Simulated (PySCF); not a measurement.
# cis-1,2-difluoroethene (C2H2F2): electronic excitations at several levels of theory

Aim: compute the electronic excitations of cis-1,2-difluoroethene (C2H2F2) (`F/C=C\F`) at several levels, and see how far they spread and what each costs.

Programs: PySCF 2.14.0, with density-fitted response routines of our own. Each step states its level of theory. These are calculated values for one molecule in the gas phase, unless marked as measured. Atoms are numbered from 0 throughout.

**Experimental background.**

From Muller, Mokrushina, Arlt, J. Chem. Eng. Data 57 (2012) 1231, supporting information: dipole moment (phase not stated) 2.42 D.

How close the calculation comes is told below.

## Step 1: The starting structure

6 atoms, charge 0, multiplicity 1; geometry from: MMFF94s. The atoms were then displaced at random by about 0.03 Å, so the start is not that level's minimum.

Bonds of the start (Å): F0–C1 1.34, C1–C2 1.37, C2–F3 1.28, C1–H4 1.09, C2–H5 1.03.

## Step 2: Optimising the geometry at PBE0-D3(BJ)/def2-SVP

The job: settings as JSON, then the geometry in Å.

```
{"job": {"xc": "PBE0", "basis": "def2-SVP", "d3": "d3bj", "grid": 1, "shake": 0.03, "kind": "geom"}, "charge": 0, "multiplicity": 1}
F      1.467090     0.930560    -0.024810
C      0.643180    -0.125380    -0.012810
C     -0.726350    -0.078360    -0.016040
F     -1.242750     1.097740    -0.014220
H      1.268500    -1.017320    -0.028960
H     -1.346550    -0.903250     0.027560
```

The run is started by

```sh
> OMP_NUM_THREADS=1 python probes_run.py task.json out
```

One launch serves the whole session: the jobs run in the order shown.

What it wrote:

```text
step   0  E = -276.54673167  max force = 0.107441
step   1  E = -276.55207321  max force = 0.026826
step   2  E = -276.55422255  max force = 0.019681
step   3  E = -276.55752194  max force = 0.003862
step   4  E = -276.55780660  max force = 0.002846
step   5  E = -276.55771891  max force = 0.005223
step   6  E = -276.55781391  max force = 0.001549
step   7  E = -276.55783549  max force = 0.000517
step   8  E = -276.55783703  max force = 0.000174
optimisation converged
```

Run time: 5.4 s. Hardware: 1 thread of AMD EPYC 9B45, shared host.

Step by step: (the energy doesn't fall at every step)

| step | energy from step 0 (eV) | largest force component (eV/Å) |
| --- | --- | --- |
| 0 | 0.0000 | 5.5248 |
| 1 | -0.1454 | 1.3794 |
| 2 | -0.2038 | 1.0120 |
| 3 | -0.2936 | 0.1986 |
| 4 | -0.3014 | 0.1463 |
| 5 | -0.2990 | 0.2686 |
| 6 | -0.3016 | 0.0797 |
| 7 | -0.3022 | 0.0266 |
| 8 | -0.3022 | 0.0089 |

Distances of close pairs at the start and the end, largest changes first:

| bond | before (Å) | after (Å) | change (Å) |
| --- | --- | --- | --- |
| C2–H5 | 1.033 | 1.093 | +0.060 |
| C1–C2 | 1.370 | 1.330 | -0.041 |
| C2–F3 | 1.284 | 1.325 | +0.041 |
| F0–C1 | 1.339 | 1.325 | -0.014 |
| C1–H4 | 1.089 | 1.093 | +0.003 |

The end geometry stands in the next job.

| at the end point | value |
| --- | --- |
| point group (found at 0.08 Å tolerance) | C2v |
| rotational constants (GHz, main isotopes) | 21.839, 5.802, 4.584 |
| dipole moment (D) | 2.21 |

## Step 3: Excited states and response: PBE0/aug-cc-pVDZ

The job: settings as JSON, then the geometry in Å.

```
{"job": {"kind": "uv", "xc": "PBE0", "basis": "aug-cc-pVDZ"}, "charge": 0, "multiplicity": 1}
F      1.082682     0.728373    -1.163765
C      0.480139    -0.207886    -0.445378
C     -0.468189     0.058481     0.447691
F     -0.899632     1.284868     0.703746
H      0.819122    -1.228283    -0.639225
H     -0.951000    -0.731563     1.027653
```

Level: TDDFT PBE0/aug-cc-pVDZ, vertical, gas phase, core orbitals frozen in the response.

What it wrote:

```text
coarse grid: 5584 points
cycle   1  E = -276.7675105169  dE =  5.296e-01  |g| = 4.604e-01  |ddm| = 5.085e+00
cycle   2  E = -276.7300494148  dE =  3.746e-02  |g| = 6.744e-01  |ddm| = 1.228e+00
cycle   3  E = -276.8027417922  dE = -7.269e-02  |g| = 5.472e-02  |ddm| = 7.324e-01
cycle   4  E = -276.8032712669  dE = -5.295e-04  |g| = 5.770e-03  |ddm| = 7.824e-02
cycle   5  E = -276.8032785222  dE = -7.255e-06  |g| = 2.760e-03  |ddm| = 2.445e-02
final grid: 56368 points
cycle   6  E = -276.8063938915  dE = -1.910e-05  |g| = 3.756e-03  |ddm| = 5.898e-02
cycle   7  E = -276.8063911103  dE =  2.781e-06  |g| = 5.631e-03  |ddm| = 1.290e-02
cycle   8  E = -276.8063964056  dE = -5.295e-06  |g| = 2.568e-04  |ddm| = 6.650e-03
cycle   9  E = -276.8063964181  dE = -1.249e-08  |g| = 8.693e-05  |ddm| = 7.983e-04
cycle  10  E = -276.8063964198  dE = -1.689e-09  |g| = 1.962e-05  |ddm| = 2.188e-04
cycle  11  E = -276.8063964199  dE = -6.156e-11  |g| = 8.955e-06  |ddm| = 4.224e-05
converged SCF energy = -276.8063964199

Static polarisability (au): isotropic 28.130, principal 21.307 26.997 36.087

Singlet excitations
state   eV       nm        f      main configurations
  1   6.2032    199.9   0.02707   H->L 0.92
  2   6.8837    180.1   0.00226   H->L+3 0.92
  3   7.2786    170.3   0.00000   H->L+2 0.99
  4   7.6048    163.0   0.30532   H->L+1 0.94
  5   8.0091    154.8   0.01380   H->L+4 0.99
  6   8.4368    147.0   0.00003   H->L+5 0.98
  7   8.4415    146.9   0.01760   H->L+6 0.93
  8   9.0158    137.5   0.00000   H-1->L+1 0.98
  9   9.1438    135.6   0.04879   H->L+7 0.91
 10   9.4847    130.7   0.01319   H-1->L 0.84, H-1->L+3 0.13

Triplet excitations (Tamm-Dancoff, eV): 4.4363 5.9220 6.6722 7.2175
```

Run time: 2.4 s. Hardware: 1 thread of AMD EPYC 9B45, shared host; peak memory 0.45 GiB.

The orbitals next to the gap, with their largest atomic shares:

| orbital | eV | atoms |
| --- | --- | --- |
| HOMO−3 | -13.18 | F0 44 %, F3 44 %, C1 6 % |
| HOMO−2 | -11.78 | F0 34 %, F3 33 %, C1 12 % |
| HOMO−1 | -10.82 | F0 27 %, F3 27 %, C2 17 % |
| HOMO | -7.59 | C2 35 %, C1 35 %, F0 12 % |
| LUMO | -0.09 | H4 39 %, H5 39 %, C1 9 % |
| LUMO+1 | 0.25 | C1 37 %, C2 37 %, F3 7 % |
| LUMO+2 | 0.67 | H5 31 %, H4 31 %, C1 18 % |

With each of the 10 states as a Gaussian band of 0.4 eV half-width at 1/e, the curve within the window shown has maxima at 200 nm (ε 1,100), 163 nm (ε 13,000), 135 nm (ε 2,300) L/(mol cm). Beyond the last state computed it falls off for lack of states. The curve at chosen wavelengths:

```
 nm  ε (L/mol/cm)
127           456
131          1488
135          2277
138          1972
142          1181
146          1046
150          1685
153          3265
157          7515
161         11817
165         12049
168          9403
172          4969
176          1973
180           694
183           404
187           432
191           672
195           944
198          1074
202          1077
206           904
210           646
213           456
217           257
221           128
```

Ground-state properties from the same run:

| property | computed | measured |
| --- | --- | --- |
| dipole moment (D) | 2.19 | 2.42 |
| polarisability (Å³) | 4.17 | – |
| HOMO–LUMO gap (eV) | 7.50 | – |
| −ε(HOMO) (eV) | 7.59 | – |

Measured: unstated (gas or solution; conformer average); Muller, Mokrushina, Arlt, J. Chem. Eng. Data 57 (2012) 1231, supporting information.

## Step 4: Ultraviolet spectrum: PBE0/aug-cc-pVTZ

Same as in step 3 but for these lines:

```diff
@@ -1,2 +1,2 @@
-{"job": {"kind": "uv", "xc": "PBE0", "basis": "aug-cc-pVDZ"}, "charge": 0, "multiplicity": 1}
+{"job": {"kind": "uv", "xc": "PBE0", "basis": "aug-cc-pVTZ"}, "charge": 0, "multiplicity": 1}
 F      1.082682     0.728373    -1.163765
```

With the program's defaults for keys left out, this is: TDDFT PBE0/aug-cc-pVTZ, vertical, gas phase, core orbitals frozen in the response.

What it wrote:

```text
coarse grid: 5584 points
cycle   1  E = -276.8399498467  dE =  5.159e-01  |g| = 5.205e-01  |ddm| = 4.815e+00
cycle   2  E = -276.7938453509  dE =  4.610e-02  |g| = 7.769e-01  |ddm| = 1.199e+00
cycle   3  E = -276.8803142466  dE = -8.647e-02  |g| = 6.114e-02  |ddm| = 7.189e-01
cycle   4  E = -276.8809201512  dE = -6.059e-04  |g| = 9.462e-03  |ddm| = 8.188e-02
cycle   5  E = -276.8809383352  dE = -1.818e-05  |g| = 3.796e-03  |ddm| = 2.098e-02
cycle   6  E = -276.8809413854  dE = -3.050e-06  |g| = 3.153e-04  |ddm| = 5.948e-03
final grid: 56368 points
cycle   7  E = -276.8794912985  dE = -4.592e-05  |g| = 5.194e-03  |ddm| = 2.384e-01
cycle   8  E = -276.8794877837  dE =  3.515e-06  |g| = 7.135e-03  |ddm| = 1.651e-02
cycle   9  E = -276.8794964347  dE = -8.651e-06  |g| = 8.830e-04  |ddm| = 7.963e-03
cycle  10  E = -276.8794965566  dE = -1.219e-07  |g| = 1.541e-04  |ddm| = 1.301e-03
cycle  11  E = -276.8794965608  dE = -4.246e-09  |g| = 1.688e-05  |ddm| = 2.061e-04
cycle  12  E = -276.8794965609  dE = -3.632e-11  |g| = 5.512e-06  |ddm| = 2.531e-05
converged SCF energy = -276.8794965609

Static polarisability (au): isotropic 28.586, principal 21.915 27.378 36.464

Singlet excitations
state   eV       nm        f      main configurations
  1   6.2040    199.8   0.02684   H->L 0.91
  2   6.8755    180.3   0.00190   H->L+3 0.91
  3   7.2466    171.1   0.00000   H->L+2 0.98
  4   7.5830    163.5   0.29917   H->L+1 0.94
  5   7.8175    158.6   0.01245   H->L+4 0.99
  6   8.2773    149.8   0.01129   H->L+6 0.90
  7   8.3159    149.1   0.00000   H->L+5 0.97
  8   8.7695    141.4   0.04100   H->L+7 0.91
  9   9.0099    137.6   0.00000   H-1->L+1 0.96
 10   9.1691    135.2   0.05395   H->L+8 0.96

Triplet excitations (Tamm-Dancoff, eV): 4.4310 5.9207 6.6708 7.1930
```

Run time: 6.8 s. Hardware: 1 thread of AMD EPYC 9B45, shared host; peak memory 0.73 GiB.

In short: HOMO -7.60 eV, LUMO -0.12 eV; lowest singlet 6.20 eV.

## Step 5: Ultraviolet spectrum: PBE0/def2-TZVPD

Same as in step 4 but for these lines:

```diff
@@ -1,2 +1,2 @@
-{"job": {"kind": "uv", "xc": "PBE0", "basis": "aug-cc-pVTZ"}, "charge": 0, "multiplicity": 1}
+{"job": {"kind": "uv", "xc": "PBE0", "basis": "def2-TZVPD"}, "charge": 0, "multiplicity": 1}
 F      1.082682     0.728373    -1.163765
```

Level: TDDFT PBE0/def2-TZVPD, vertical, gas phase, core orbitals frozen in the response.

What it wrote:

```text
coarse grid: 5584 points
cycle   1  E = -276.8453987954  dE =  5.181e-01  |g| = 5.270e-01  |ddm| = 2.128e+00
cycle   2  E = -276.7966478774  dE =  4.875e-02  |g| = 7.884e-01  |ddm| = 7.319e-01
cycle   3  E = -276.8870213457  dE = -9.037e-02  |g| = 6.141e-02  |ddm| = 3.951e-01
cycle   4  E = -276.8876460124  dE = -6.247e-04  |g| = 9.597e-03  |ddm| = 4.849e-02
cycle   5  E = -276.8876651220  dE = -1.911e-05  |g| = 3.830e-03  |ddm| = 1.354e-02
cycle   6  E = -276.8876682550  dE = -3.133e-06  |g| = 2.967e-04  |ddm| = 4.817e-03
final grid: 56368 points
cycle   7  E = -276.8904829403  dE = -4.334e-05  |g| = 4.238e-03  |ddm| = 7.883e-02
cycle   8  E = -276.8904817936  dE =  1.147e-06  |g| = 5.084e-03  |ddm| = 7.756e-03
cycle   9  E = -276.8904866936  dE = -4.900e-06  |g| = 9.494e-04  |ddm| = 3.154e-03
cycle  10  E = -276.8904868211  dE = -1.275e-07  |g| = 1.632e-04  |ddm| = 6.983e-04
cycle  11  E = -276.8904868254  dE = -4.305e-09  |g| = 1.622e-05  |ddm| = 1.447e-04
cycle  12  E = -276.8904868254  dE = -3.070e-11  |g| = 7.080e-06  |ddm| = 2.678e-05
converged SCF energy = -276.8904868254

Static polarisability (au): isotropic 28.479, principal 21.654 27.379 36.405

Singlet excitations
state   eV       nm        f      main configurations
  1   6.3556    195.1   0.02561   H->L 0.96
  2   7.2981    169.9   0.00396   H->L+2 0.95
  3   7.6945    161.1   0.00000   H->L+3 0.99
  4   7.7033    160.9   0.33227   H->L+1 0.95
  5   8.6489    143.4   0.01408   H->L+6 0.90
  6   8.6846    142.8   0.00000   H->L+4 0.97
  7   8.7815    141.2   0.01499   H->L+5 0.99
  8   9.0296    137.3   0.00000   H-1->L+1 0.98
  9   9.4280    131.5   0.08804   H->L+7 0.92
 10   9.6150    128.9   0.00697   H-1->L 0.92

Triplet excitations (Tamm-Dancoff, eV): 4.4320 6.0037 7.0655 7.6084
```

It took 4.4 s on 1 thread of AMD EPYC 9B45, shared host; peak memory 0.61 GiB.

Key values: HOMO -7.59 eV, LUMO 0.23 eV; lowest singlet 6.36 eV.

## Step 6: Ultraviolet spectrum: PBE0/6-31+G*

Same as in step 5 but for these lines:

```diff
@@ -1,2 +1,2 @@
-{"job": {"kind": "uv", "xc": "PBE0", "basis": "def2-TZVPD"}, "charge": 0, "multiplicity": 1}
+{"job": {"kind": "uv", "xc": "PBE0", "basis": "6-31+G*"}, "charge": 0, "multiplicity": 1}
 F      1.082682     0.728373    -1.163765
```

Level: TDDFT PBE0/6-31+G*, vertical, gas phase, core orbitals frozen in the response.

What it wrote:

```text
coarse grid: 5584 points
cycle   1  E = -276.7485677396  dE =  5.244e-01  |g| = 4.421e-01  |ddm| = 2.304e+00
cycle   2  E = -276.7165656977  dE =  3.200e-02  |g| = 6.420e-01  |ddm| = 8.057e-01
cycle   3  E = -276.7824704554  dE = -6.590e-02  |g| = 5.109e-02  |ddm| = 4.908e-01
cycle   4  E = -276.7829432902  dE = -4.728e-04  |g| = 5.903e-03  |ddm| = 4.337e-02
cycle   5  E = -276.7829508318  dE = -7.542e-06  |g| = 2.753e-03  |ddm| = 9.192e-03
final grid: 56368 points
cycle   6  E = -276.7780265399  dE = -1.205e-05  |g| = 4.622e-03  |ddm| = 1.432e-02
cycle   7  E = -276.7780218754  dE =  4.664e-06  |g| = 7.133e-03  |ddm| = 7.065e-03
cycle   8  E = -276.7780302370  dE = -8.362e-06  |g| = 1.673e-04  |ddm| = 4.474e-03
cycle   9  E = -276.7780302428  dE = -5.865e-09  |g| = 6.876e-05  |ddm| = 2.269e-04
cycle  10  E = -276.7780302439  dE = -1.077e-09  |g| = 1.670e-05  |ddm| = 7.210e-05
cycle  11  E = -276.7780302440  dE = -4.104e-11  |g| = 9.303e-06  |ddm| = 2.010e-05
converged SCF energy = -276.7780302440

Static polarisability (au): isotropic 25.518, principal 18.128 23.902 34.525

Singlet excitations
state   eV       nm        f      main configurations
  1   6.3552    195.1   0.03228   H->L 0.97
  2   7.1356    173.8   0.00850   H->L+2 0.98
  3   7.6327    162.4   0.00000   H->L+3 0.99
  4   7.7159    160.7   0.32532   H->L+1 0.94
  5   8.1665    151.8   0.01137   H->L+4 0.99
  6   8.6188    143.9   0.00000   H->L+5 0.99
  7   8.7824    141.2   0.07604   H->L+6 0.94
  8   9.1050    136.2   0.00000   H-1->L+1 0.98
  9   9.6530    128.4   0.00902   H-1->L 0.92
 10   9.7207    127.5   0.00227   H->L+8 0.92

Triplet excitations (Tamm-Dancoff, eV): 4.4496 6.0017 6.9586 7.5328
```

Wall time 1.6 s (1 thread of AMD EPYC 9B45, shared host); peak memory 0.42 GiB.

This run: HOMO -7.58 eV, LUMO 0.26 eV; lowest singlet 6.36 eV.

## Step 7: Side by side: electronic excitations

Excitations and ground-state properties, with basis size and wall time:

| run | lowest singlet (eV) | brightest (eV) | f | gap (eV) | α (Å³) | μ (D) | functions | time |
| --- | --- | --- | --- | --- | --- | --- | --- | --- |
| PBE0/aug-cc-pVDZ | 6.20 | 7.60 | 0.305 | 7.50 | 4.17 | 2.19 | 110 | 2.4 s |
| PBE0/aug-cc-pVTZ | 6.20 | 7.58 | 0.299 | 7.47 | 4.24 | 2.17 | 230 | 6.8 s |
| PBE0/def2-TZVPD | 6.36 | 7.70 | 0.332 | 7.83 | 4.22 | 2.17 | 172 | 4.4 s |
| PBE0/6-31+G* | 6.36 | 7.72 | 0.325 | 7.84 | 3.78 | 2.42 | 76 | 1.6 s |

Measured dipole: 2.42 D (unstated (gas or solution; conformer average); Muller, Mokrushina, Arlt, J. Chem. Eng. Data 57 (2012) 1231, supporting information).

## Step 8: What came out

| quantity | value |
| --- | --- |
| point group | C2v |
| rotational constants (main isotopes) | 21.84, 5.80, 4.58 GHz |
| lowest singlet (PBE0/aug-cc-pVDZ) | 6.20 eV (200 nm), f = 0.027 |
| brightest single state of those computed | state 4, 7.60 eV, f = 0.305 |
| lowest triplet | 4.44 eV |
| range of the lowest singlet | 6.20 to 6.36 eV |

**Reading.** Single values in the summary come from the first run of each kind that ended normally (PBE0/aug-cc-pVDZ), which need not be the best level. The start was shaken at random, so part of the energy gained undoes that. Relaxing lowered the energy by 0.302 eV in 8 steps; the close pair that moved most is C2–H5, from 1.033 to 1.093 Å. The first singlet state (HOMO→LUMO 0.92) lies at 6.20 eV and is weak; of the 10 states computed, the strongest absorption comes from state 4 at 7.60 eV. The lowest triplet lies 1.77 eV below the lowest singlet (triplets in Tamm-Dancoff, singlets in full TDDFT). States above −ε(HOMO) lie where TDDFT describes them poorly and they hang on the basis; the brightest is among them. The dipole moment, 2.19 D, compares with 2.42 D measured. The lowest singlet runs from 6.20 eV (PBE0/aug-cc-pVDZ) to 6.36 eV (PBE0/def2-TZVPD), while the orbital gap spans 7.47 to 7.84 eV. The lowest state need not be the same one in every run. For the measured dipole, PBE0/6-31+G* misses least (0.00 D, 1.6 s) and PBE0/def2-TZVPD most (0.25 D, 4.4 s). One molecule ranks no method: errors cancel, and vibration and temperature are missing from all runs.
